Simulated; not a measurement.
**AlBH (doublet): correlated methods under varied settings at scale of all distances = 1.104**

What do other methods and options give for AlBH (doublet) at this geometry, and how long do they take?

Computed with an electronic-structure code, Gaussian basis. Level: the settings change from run to run.

10 further runs of the same task are left out: 6 that didn't finish, 4 set aside as unsound or not needed.

**1. The system**

The geometry derives from a PBE0/def2-TZVP stationary point (not a proven minimum). All distances are scaled together.

3 atoms, charge 0, spin multiplicity 2.

Atoms are counted from 1 here; the program's logs count them from 0.

Bond lengths: B1–Al2 2.341 Å, B1–H3 1.321 Å. Angles: Al2–B1–H3 167.9°.

**2. CASSCF(3,2)/def2-SVP**

in.yaml reads:

```yaml
crystal:
  periodic: [false, false, false]
  atoms:
    - {symbol: B, position_ang: [0.000000, -0.101548, 0.347028]}
    - {symbol: Al, position_ang: [0.000000, -0.036820, -1.992762]}
    - {symbol: H, position_ang: [0.000000, 0.138368, 1.645735]}
basis:
  gaussian: {orbitals: def2-SVP}
magnetization: {spin_polarized: false, initial_magnetization: 1}
correlation: {active_space: {window: {electrons: 3, orbitals: 2}}}
output: {forces: true}
```

Launch:

```
$ dft run in.yaml --threads 1 --pin off --events-out ev --progress --plain --max-ram 2393MiB
```

What it wrote:

```text
Functional definition: HF
  name "HF"
  cite "Fock, Z. Phys. 61, 126 (1930) doi:10.1007/BF01340294"
  parent pbe
  exchange = exact_x
  correlation = 0
357 factors; integrals over basis functions are off by at most 1.0e-3 eV
mean field evaluation 1: about -7263.2730 eV, gradient 8.2e0 eV
mean field evaluation 2: about -7263.2789 eV, gradient 8.2e0 eV
mean field evaluation 4: about -7263.9961 eV, gradient 1.1e0 eV
mean field evaluation 8: about -7264.0208 eV, gradient 2.3e-1 eV
mean field evaluation 16: about -7264.0239 eV, gradient 1.1e-1 eV
mean field evaluation 32: about -7264.0451 eV, gradient 9.3e-7 eV
mean field evaluation 64: about -7264.0088 eV, gradient 8.2e-1 eV
mean field evaluation 96: about -7264.0309 eV, gradient 6.4e-1 eV
mean field evaluation 128: about -7263.8461 eV, gradient 3.2e0 eV
mean field -7264.04509826 eV, -266.9487336144 hartree, gradient 5.3e-6 eV, S^2 0.750000; 8 other end points of the search recorded, 0 dependent functions left out
reference -7264.04509826 eV, -266.9487336144 hartree; 10, 9 occupied and 27, 28 virtual orbitals, 357 factors
state -7264.04509826 eV, -266.9487336144 hartree
the calculation of the forces begins
Total energy: -7264.04509826 eV, -266.9487336144 hartree
Atom 0 at     0.000000    -0.101548     0.347028 Å, force    -0.000000     0.496340     1.093345 eV/Å
Atom 1 at     0.000000    -0.036820    -1.992762 Å, force    -0.000000    -0.046481     1.216802 eV/Å
Atom 2 at     0.000000     0.138368     1.645735 Å, force     0.000000    -0.449860    -2.310147 eV/Å
Dipole moment:    -0.000000     0.048144    -0.029728 e Å
```

It took 1.1 s on 1 thread of Intel Xeon 6975P-C, shared host.

From the report: 2 determinants; active occupations 2.00, 1.00. With so small a space the active step adds no correlation: the energy is the mean field's.

**3. BCCD on ROHF/6-31G**

in.yaml: that of step 2 with these lines changed.

```diff
@@ -7,5 +7,4 @@
 basis:
-  gaussian: {orbitals: def2-SVP}
+  gaussian: {orbitals: 6-31G, point_charges: [{charge: 0.50, position_ang: [3.676, 0.012, 0.753]}]}
 magnetization: {spin_polarized: false, initial_magnetization: 1}
-correlation: {active_space: {window: {electrons: 3, orbitals: 2}}}
-output: {forces: true}
+correlation: {method: bccd, electrons: all}
```

Launched as before.

What it wrote:

```text
Functional definition: HF
  name "HF"
  cite "Fock, Z. Phys. 61, 126 (1930) doi:10.1007/BF01340294"
  parent pbe
  exchange = exact_x
  correlation = 0
296 factors; integrals over basis functions are off by at most 3.0e-4 eV
mean field evaluation 1: about -7265.3521 eV, gradient 7.1e0 eV
mean field evaluation 2: about -7265.3522 eV, gradient 7.1e0 eV
mean field evaluation 4: about -7265.9721 eV, gradient 1.0e0 eV
mean field evaluation 8: about -7266.0150 eV, gradient 1.1e-2 eV
mean field evaluation 16: about -7265.9715 eV, gradient 1.0e0 eV
mean field evaluation 32: about -7266.0150 eV, gradient 4.2e-4 eV
mean field evaluation 64: about -7266.0132 eV, gradient 2.2e-1 eV
mean field evaluation 96: about -7265.8865 eV, gradient 4.0e-2 eV
mean field evaluation 128: about -7260.7482 eV, gradient 4.5e-1 eV
mean field evaluation 160: about -7263.7562 eV, gradient 3.1e0 eV
mean field evaluation 192: about -7258.8849 eV, gradient 3.1e-3 eV
mean field evaluation 224: about -7264.1908 eV, gradient 5.2e0 eV
mean field evaluation 256: about -7262.7538 eV, gradient 1.6e0 eV
mean field -7266.01495781 eV, -267.0211246177 hartree, gradient 1.4e-6 eV, S^2 0.750000; 13 other end points of the search recorded, 0 dependent functions left out
mean field evaluation 288: about -7265.3903 eV, gradient 5.2e0 eV
mean field evaluation 320: about -7266.0837 eV, gradient 4.6e-1 eV
mean field evaluation 352: about -7265.1761 eV, gradient 3.7e0 eV
mean field evaluation 384: about -7266.0960 eV, gradient 5.2e-2 eV
determinant -7266.01495781 eV, -267.0211246177 hartree, with singles and doubles -7268.71334771 eV, -267.1202886175 hartree
determinant -7265.88663440 eV, -267.0164088194 hartree, with singles and doubles -7268.57446078 eV, -267.1151846170 hartree
determinant -7263.77979417 eV, -266.9389838690 hartree, with singles and doubles -7267.15149333 eV, -267.0628915277 hartree
determinant -7262.74975445 eV, -266.9011306075 hartree, with singles and doubles -7265.77195323 eV, -267.0121943642 hartree
determinant -7262.71231821 eV, -266.8997548509 hartree, with singles and doubles -7265.73549167 eV, -267.0108544265 hartree
determinant -7266.01495781 eV, -267.0211246177 hartree, with singles and doubles -7268.71290642 eV, -267.1202724005 hartree
determinant -7265.88663440 eV, -267.0164088194 hartree, with singles and doubles -7268.57448905 eV, -267.1151856558 hartree
reference -7266.01495781 eV, -267.0211246177 hartree; 10, 9 occupied and 14, 15 virtual orbitals, 296 factors
second order -1.86614464 eV of doubles, -0.02070532 eV of singles
cycle   1  -2.69887659 eV  change   -9.3e-4 eV  update   5.2e-3
cycle   2  -2.69691212 eV  change    2.0e-3 eV  update   1.9e-3
cycle   3  -2.69607444 eV  change    8.4e-4 eV  update   1.0e-3
cycle   4  -2.69620996 eV  change   -1.4e-4 eV  update   5.2e-4
cycle   5  -2.69630778 eV  change   -9.8e-5 eV  update   3.1e-4
cycle   6  -2.69629552 eV  change    1.2e-5 eV  update   2.0e-4
cycle   7  -2.69628226 eV  change    1.3e-5 eV  update   1.6e-4
cycle   8  -2.69628614 eV  change   -3.9e-6 eV  update   1.2e-4
cycle   9  -2.69629159 eV  change   -5.5e-6 eV  update   7.9e-5
cycle  10  -2.69628663 eV  change    5.0e-6 eV  update   4.1e-5
cycle  11  -2.69627715 eV  change    9.5e-6 eV  update   2.5e-5
cycle  12  -2.69627420 eV  change    2.9e-6 eV  update   1.7e-5
Total energy: -7268.71123201 eV, -267.1202108670 hartree
```

It took 1.4 s on 1 thread of Intel Xeon 6975P-C, shared host.

From the report: correlation -2.6963 eV; largest double amplitude 0.09.

**4. CCSDT(Q)/cc-pVDZ**

in.yaml reads:

```yaml
crystal:
  periodic: [false, false, false]
  atoms:
    - {symbol: B, position_ang: [0.000000, -0.101548, 0.347028]}
    - {symbol: Al, position_ang: [0.000000, -0.036820, -1.992762]}
    - {symbol: H, position_ang: [0.000000, 0.138368, 1.645735]}
basis:
  gaussian: {orbitals: cc-pVDZ, fitting: {mean_field: def2-universal-jkfit}}
magnetization: {spin_polarized: false, initial_magnetization: 1}
hamiltonian: {xc: {name: PBE0}, pseudopotentials: {relativity: none}}
correlation: {method: ccsdt_q, electrons: outside_noble_gas}
scf: {omitted_lower_state_checks: [cluster_reference]}
```

Same command.

What it wrote:

```text
Functional definition: PBE0
  name "PBE0"
  cite "Adamo & Barone, J. Chem. Phys. 110, 6158 (1999) doi:10.1063/1.478522"
  cite "Perdew, Burke & Ernzerhof, Phys. Rev. Lett. 77, 3865 (1996) doi:10.1103/PhysRevLett.77.3865"
  parent pbe
  parameter a = 0.25
  parameter kappa = 0.804
  parameter beta = 0.06672455060314922
  exchange = (1 - a)*pbe_x(kappa = kappa, mu = beta*pi^2/3) + a*exact_x
  correlation = pbe_c(beta = beta)
these checks for a lower state are left out or cut short: cluster_reference
221 factors; integrals over basis functions are off by at most 3.5e-1 eV
mean field evaluation 1: about -7280.3626 eV, gradient 1.0e1 eV
mean field evaluation 2: about -7280.3624 eV, gradient 1.0e1 eV
mean field evaluation 4: about -7280.9555 eV, gradient 1.9e0 eV
mean field evaluation 8: about -7280.9793 eV, gradient 6.6e-2 eV
mean field evaluation 16: about -7280.9793 eV, gradient 1.6e-6 eV
mean field evaluation 32: about -7280.9857 eV, gradient 4.3e-5 eV
mean field -7280.98571967 eV, -267.5712899685 hartree, gradient 8.6e-10 eV, S^2 0.750000; 3 other end points of the search recorded, 0 dependent functions left out
6 core orbitals not correlated: weight in the atoms' cores, before any rotation towards them, 1.000 or more for the frozen orbitals, at most 0.000 for the correlated occupied ones
reference -7266.71241510 eV, -267.0467557005 hartree; 4, 3 occupied and 27, 28 virtual orbitals, 221 factors
second order -2.98802993 eV of doubles, -0.13917891 eV of singles
cycle   1  -3.72284279 eV  change   -6.0e-1 eV  update   8.2e-2
cycle   2  -4.10838575 eV  change   -3.9e-1 eV  update   4.0e-2
cycle   3  -4.15254091 eV  change   -4.4e-2 eV  update   1.6e-2
cycle   4  -4.16005432 eV  change   -7.5e-3 eV  update   7.8e-3
cycle   5  -4.16336557 eV  change   -3.3e-3 eV  update   4.0e-3
cycle   6  -4.16343727 eV  change   -7.2e-5 eV  update   2.7e-3
cycle   7  -4.16355366 eV  change   -1.2e-4 eV  update   1.5e-3
cycle   8  -4.16477995 eV  change   -1.2e-3 eV  update   9.2e-4
cycle   9  -4.16488912 eV  change   -1.1e-4 eV  update   5.3e-4
cycle  10  -4.16441637 eV  change    4.7e-4 eV  update   3.6e-4
cycle  11  -4.16437276 eV  change    4.4e-5 eV  update   2.2e-4
cycle  12  -4.16453007 eV  change   -1.6e-4 eV  update   1.3e-4
cycle  13  -4.16465416 eV  change   -1.2e-4 eV  update   6.9e-5
cycle  14  -4.16467502 eV  change   -2.1e-5 eV  update   4.1e-5
cycle  15  -4.16465015 eV  change    2.5e-5 eV  update   2.7e-5
cycle  16  -4.16463133 eV  change    1.9e-5 eV  update   1.7e-5
cycle  17  -4.16462822 eV  change    3.1e-6 eV  update   1.1e-5
cycle  18  -4.16462812 eV  change    9.7e-8 eV  update   8.1e-6
cycle  19  -4.16463563 eV  change   -7.5e-6 eV  update   5.9e-6
cycle  20  -4.16463641 eV  change   -7.8e-7 eV  update   3.8e-6
cycle  21  -4.16463544 eV  change    9.7e-7 eV  update   2.3e-6
cycle  22  -4.16463396 eV  change    1.5e-6 eV  update   1.5e-6
cycle  23  -4.16463387 eV  change    8.9e-8 eV  update   8.5e-7
perturbative correction -0.00697092 eV, -0.0002561765 hartree
Total energy: -7270.88401989 eV, -267.2000593489 hartree
Checks for a lower state left out: cluster_reference
```

Wall time 6.5 s (1 thread of Intel Xeon 6975P-C, shared host).

From the report: correlation -4.1716 eV; T1 0.020; largest double amplitude 0.09. The orbitals are Kohn-Sham ones, so correlation energy and T1 don't compare with those on Hartree-Fock orbitals.

**5. CCSD(T) on ROHF/6-31G**

in.yaml reads:

```yaml
crystal:
  periodic: [false, false, false]
  atoms:
    - {symbol: B, position_ang: [0.000000, -0.101548, 0.347028]}
    - {symbol: Al, position_ang: [0.000000, -0.036820, -1.992762]}
    - {symbol: H, position_ang: [0.000000, 0.138368, 1.645735]}
basis:
  gaussian: {orbitals: 6-31G}
magnetization: {spin_polarized: false, initial_magnetization: 1}
correlation: {method: ccsd_t, electrons: outside_noble_gas}
accuracy: high
```

Same command.

What it wrote:

```text
Functional definition: HF
  name "HF"
  cite "Fock, Z. Phys. 61, 126 (1930) doi:10.1007/BF01340294"
  parent pbe
  exchange = exact_x
  correlation = 0
520 factors; integrals over basis functions are off by at most 3.4e-9 eV
mean field evaluation 1: about -7265.2453 eV, gradient 7.2e0 eV
mean field evaluation 2: about -7265.2456 eV, gradient 7.2e0 eV
mean field evaluation 4: about -7265.8547 eV, gradient 1.2e0 eV
mean field evaluation 8: about -7265.9246 eV, gradient 6.1e-3 eV
mean field evaluation 16: about -7265.9267 eV, gradient 6.2e-2 eV
mean field evaluation 32: about -7265.9498 eV, gradient 1.3e-8 eV
mean field evaluation 64: about -7265.9246 eV, gradient 8.8e-7 eV
mean field evaluation 96: about -7265.9441 eV, gradient 5.5e-2 eV
mean field evaluation 128: about -7265.9246 eV, gradient 1.5e-2 eV
mean field evaluation 160: about -7262.8881 eV, gradient 1.9e0 eV
mean field evaluation 192: about -7258.3279 eV, gradient 1.1e1 eV
mean field evaluation 224: about -7265.7436 eV, gradient 3.2e0 eV
mean field evaluation 256: about -7262.9249 eV, gradient 2.0e-2 eV
mean field evaluation 288: about -7262.8441 eV, gradient 4.4e-2 eV
mean field evaluation 320: about -7265.9498 eV, gradient 8.5e-4 eV
mean field evaluation 352: about -7263.7690 eV, gradient 3.6e0 eV
mean field evaluation 384: about -7258.9950 eV, gradient 1.1e0 eV
mean field evaluation 416: about -7263.5178 eV, gradient 4.2e-2 eV
mean field -7265.94983282 eV, -267.0187313183 hartree, gradient 4.0e-8 eV, S^2 0.750000; 14 other end points of the search recorded, 0 dependent functions left out
mean field evaluation 448: about -7265.9690 eV, gradient 9.3e-1 eV
mean field evaluation 480: about -7266.0170 eV, gradient 1.0e-1 eV
mean field evaluation 512: about -7266.0190 eV, gradient 3.9e-2 eV
determinant -7265.94983282 eV, -267.0187313183 hartree, with singles and doubles -7268.51119108 eV, -267.1128594982 hartree
determinant -7265.92458130 eV, -267.0178033422 hartree, with singles and doubles -7268.50211669 eV, -267.1125260206 hartree
determinant -7263.51932651 eV, -266.9294118591 hartree, with singles and doubles -7266.83212924 eV, -267.0511551138 hartree
determinant -7263.51930780 eV, -266.9294111715 hartree, with singles and doubles -7266.82770122 eV, -267.0509923871 hartree
determinant -7262.92489583 eV, -266.9075669344 hartree, with singles and doubles -7265.82411830 eV, -267.0141113952 hartree
determinant -7262.84404886 eV, -266.9045958631 hartree, with singles and doubles -7265.74716535 eV, -267.0112834263 hartree
determinant -7265.94983282 eV, -267.0187313183 hartree, with singles and doubles -7268.51125728 eV, -267.1128619313 hartree
determinant -7265.92458130 eV, -267.0178033422 hartree, with singles and doubles -7268.50156857 eV, -267.1125058775 hartree
mean field evaluation 544: about -7265.9490 eV, gradient 1.4e-1 eV
6 core orbitals not correlated: weight in the atoms' cores, before any rotation towards them, 1.000 or more for the frozen orbitals, at most 0.000 for the correlated occupied ones
reference -7265.94983282 eV, -267.0187313183 hartree; 4, 3 occupied and 14, 15 virtual orbitals, 520 factors
second order -1.72958529 eV of doubles, -0.02132204 eV of singles
cycle   1  -2.56142837 eV  change   -3.9e-6 eV  update   4.1e-6
cycle   2  -2.56143109 eV  change   -2.7e-6 eV  update   3.1e-6
cycle   3  -2.56143081 eV  change    2.8e-7 eV  update   1.6e-6
cycle   4  -2.56142907 eV  change    1.7e-6 eV  update   9.4e-7
cycle   5  -2.56142914 eV  change   -7.5e-8 eV  update   4.4e-7
cycle   6  -2.56142959 eV  change   -4.4e-7 eV  update   2.3e-7
cycle   7  -2.56142972 eV  change   -1.3e-7 eV  update   1.4e-7
cycle   8  -2.56142974 eV  change   -2.3e-8 eV  update   8.5e-8
cycle   9  -2.56142974 eV  change   7.4e-11 eV  update   6.2e-8
cycle  10  -2.56142973 eV  change    6.4e-9 eV  update   4.2e-8
cycle  11  -2.56142973 eV  change    1.5e-9 eV  update   3.1e-8
cycle  12  -2.56142953 eV  change    2.0e-7 eV  update   9.0e-8
cycle  13  -2.56142943 eV  change    1.0e-7 eV  update   4.1e-8
cycle  14  -2.56142941 eV  change    1.5e-8 eV  update   1.7e-8
cycle  15  -2.56142942 eV  change  -2.1e-10 eV  update   8.8e-9
cycle  16  -2.56142941 eV  change   4.8e-10 eV  update   4.8e-9
cycle  17  -2.56142941 eV  change    2.8e-9 eV  update   2.7e-9
cycle  18  -2.56142941 eV  change   8.9e-10 eV  update   1.2e-9
cycle  19  -2.56142941 eV  change   2.6e-10 eV  update  6.1e-10
perturbative correction -0.06095897 eV, -0.0022402008 hartree
Total energy: -7268.57222120 eV, -267.1151023138 hartree
```

Wall time 1.7 s (1 thread of Intel Xeon 6975P-C, shared host).

From the report: correlation -2.6224 eV; T1 0.032; largest double amplitude 0.09.

**6. CASCI(1,6)/6-31G**

in.yaml: that of step 5 with these lines changed.

```diff
@@ -9,3 +9,2 @@
 magnetization: {spin_polarized: false, initial_magnetization: 1}
-correlation: {method: ccsd_t, electrons: outside_noble_gas}
-accuracy: high
+correlation: {active_space: {window: {electrons: 1, orbitals: 6}, fixed_orbitals: true, states: [{multiplicity: 2, weights: [1, 1, 0.5, 1]}]}}
```

Launched as before.

What it wrote:

```text
Functional definition: HF
  name "HF"
  cite "Fock, Z. Phys. 61, 126 (1930) doi:10.1007/BF01340294"
  parent pbe
  exchange = exact_x
  correlation = 0
492 factors; integrals over basis functions are off by at most 2.1e-7 eV
mean field evaluation 1: about -7265.2454 eV, gradient 7.2e0 eV
mean field evaluation 2: about -7265.2456 eV, gradient 7.2e0 eV
mean field evaluation 4: about -7265.8547 eV, gradient 1.2e0 eV
mean field evaluation 8: about -7265.9246 eV, gradient 6.1e-3 eV
mean field evaluation 16: about -7265.9267 eV, gradient 6.2e-2 eV
mean field evaluation 32: about -7265.9200 eV, gradient 6.5e-1 eV
mean field evaluation 64: about -7265.9358 eV, gradient 2.7e-1 eV
mean field -7265.94983281 eV, -267.0187313181 hartree, gradient 3.7e-6 eV, S^2 0.750000; 8 other end points of the search recorded, 0 dependent functions left out
reference -7265.94983281 eV, -267.0187313181 hartree; 10, 9 occupied and 14, 15 virtual orbitals, 492 factors
state -7265.94983281 eV, -267.0187313181 hartree
state -7265.71849548 eV, -267.0102298281 hartree
state -7262.12708115 eV, -266.8782477856 hartree
state -7262.00059736 eV, -266.8735995922 hartree
Total energy: -7264.20927606 eV, -266.9547670375 hartree
```

It took 0.3 s on 1 thread of Intel Xeon 6975P-C, shared host.

From the report: 

(Part 1 of 2 ends here.)
